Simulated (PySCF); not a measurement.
CHO (SMILES [CH-]=O), charge -1, singlet, at the geometry of the source list (in this run its highest filled SCF level lies above zero, so its values depend strongly on the basis, on diffuse functions most of all); PBE0/cc-pVTZ run with PySCF.

Input for PySCF:
```python
from pyscf import gto, scf, dft

mol = gto.Mole()
mol.atom = '''
    O     0.00000000    0.31146300    1.00926000
    C     0.00000000    0.31146300   -0.21085500
    H     0.00000000   -0.62292700   -0.79840500
'''
mol.basis = 'cc-pvtz'
mol.charge = -1
mol.verbose = 4
mol.build()

mf = dft.RKS(mol)
mf.xc = 'pbe0'
mf.grids.atom_grid = (99, 590)
mf.grids.prune = None
mf.kernel()
```

What the program printed (banner, timings and long lists left out):

```
PySCF version 2.14.0

[INPUT] verbose = 4
[INPUT] num. atoms = 3
[INPUT] num. electrons = 16
[INPUT] charge = -1
[INPUT] spin (= nelec alpha-beta = 2S) = 0
[INPUT] symmetry False subgroup None
[INPUT] Mole.unit = angstrom
[INPUT] Symbol           X                Y                Z      unit          X                Y                Z       unit  Magmom
[INPUT]  1 O      0.000000000000   0.311463000000   1.009260000000 AA    0.000000000000   0.588579767935   1.907224988479 Bohr   0.0
[INPUT]  2 C      0.000000000000   0.311463000000  -0.210855000000 AA    0.000000000000   0.588579767935  -0.398458201995 Bohr   0.0
[INPUT]  3 H      0.000000000000  -0.622927000000  -0.798405000000 AA    0.000000000000  -1.177161425597  -1.508766786483 Bohr   0.0

nuclear repulsion = 25.7751230965647
number of shells = 24
number of NR pGTOs = 100
number of NR cGTOs = 74
basis = cc-pvtz
ecp = {}

******** <class 'pyscf.dft.rks.RKS'> ********
method = RKS
initial guess = minao
damping factor = 0
level_shift factor = 0
DIIS = <class 'pyscf.scf.diis.CDIIS'>
diis_start_cycle = 1
diis_space = 8
diis_damp = 0
SCF conv_tol = 1e-09
SCF conv_tol_grad = None
SCF max_cycles = 50
direct_scf = True
direct_scf_tol = 1e-13
XC library pyscf.dft.libxc version 7.1.2
    S. Lehtola, C. Steigemann, M. J. T. Oliveira, and M. A. L. Marques,  SoftwareX 7, 1–5 (2018)
XC functionals = pbe0
    C. Adamo and V. Barone,  J. Chem. Phys. 110, 6158 (1999)
    M. Ernzerhof and G. E. Scuseria,  J. Chem. Phys. 110, 5029 (1999)
radial grids:
    Treutler-Ahlrichs [JCP 102, 346 (1995); DOI:10.1063/1.469408] (M4) radial grids

becke partition: Becke, JCP 88, 2547 (1988); DOI:10.1063/1.454033
pruning grids: None
grids dens level: 3
symmetrized grids: False
atomic radii adjust function: <function treutler_atomic_radii_adjust>
User specified grid scheme (99, 590)
small_rho_cutoff = 0
Set gradient conv threshold to 3.16228e-05
Initial guess from minao.
tot grids = 175232
init E= -113.837298853942
  HOMO = -0.176538448158015  LUMO = -0.095013086615868  gap/eV = 2.21842
cycle= 1 E= -113.615728830574  delta_E= 0.222  |g|= 0.765  |ddm|= 1.63
  HOMO = 0.236718226733087  LUMO = 0.31452476560534  gap/eV = 2.11722
cycle= 2 E= -113.127229454968  delta_E= 0.488  |g|=  1.7  |ddm|= 12.3
  HOMO = 0.141978434132735  LUMO = 0.272399181263856  gap/eV = 3.54893
cycle= 3 E= -113.73659414496  delta_E= -0.609  |g|= 0.145  |ddm|= 10.2
  HOMO = 0.108162083629516  LUMO = 0.245376419855926  gap/eV = 3.73379
cycle= 4 E= -113.740172882919  delta_E= -0.00358  |g|= 0.086  |ddm|= 0.366
  HOMO = 0.118919280459039  LUMO = 0.25867963150645  gap/eV = 3.80307
cycle= 5 E= -113.741872195761  delta_E= -0.0017  |g|= 0.013  |ddm|= 0.264
  HOMO = 0.118348718602421  LUMO = 0.258025322015261  gap/eV = 3.80079
cycle= 6 E= -113.74191686711  delta_E= -4.47e-05  |g|= 0.00191  |ddm|= 0.0515
  HOMO = 0.11802820013488  LUMO = 0.257676302855693  gap/eV = 3.80002
cycle= 7 E= -113.741917700072  delta_E= -8.33e-07  |g|= 0.000262  |ddm|= 0.00855
  HOMO = 0.118005916730542  LUMO = 0.257673107333538  gap/eV = 3.80054
cycle= 8 E= -113.741917716112  delta_E= -1.6e-08  |g|= 5.2e-05  |ddm|= 0.00132
  HOMO = 0.118012219206788  LUMO = 0.257677951882117  gap/eV = 3.80050
cycle= 9 E= -113.741917716864  delta_E= -7.52e-10  |g|= 1.13e-05  |ddm|= 0.000172
  HOMO = 0.118013803985471  LUMO = 0.257679518444435  gap/eV = 3.80050
Extra cycle  E= -113.74191771686  delta_E= 4.15e-12  |g|= 1.42e-05  |ddm|= 7.89e-05
converged SCF energy = -113.74191771686
```
